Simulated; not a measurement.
Rhombohedral A7 Bi was calculated with LC-ωPBE (plane waves, PAW).

Settings: plane-wave cutoff 460 eV, 8×8×8 k mesh, Fermi–Dirac smearing 0.05 eV, scalar-relativistic PAW data made under PBE.

Computed at the level's own relaxed cell.

Task: Give the computed lattice constant a and lattice parameter c.

Result: 
* **lattice constant a**: 4.353 Å
* **lattice parameter c**: 13.279 Å

Measured, for comparison: lattice constant a 4.533 Å, lattice parameter c 11.796 Å (low temperature, zero-point motion not removed, hexagonal setting; as tabulated in Arnaud et al. (2016), arXiv:1602.08959). Computed (rounded) less measured: lattice constant a -4.0 %, lattice parameter c +12.6 %.

Note: the cell comes from a level without a dispersion term, which matters for the spacing of layers, chains or molecules.

Spin–orbit coupling is not included; it can shift volumes and moduli of such heavy elements.

Computed values are for the static lattice.
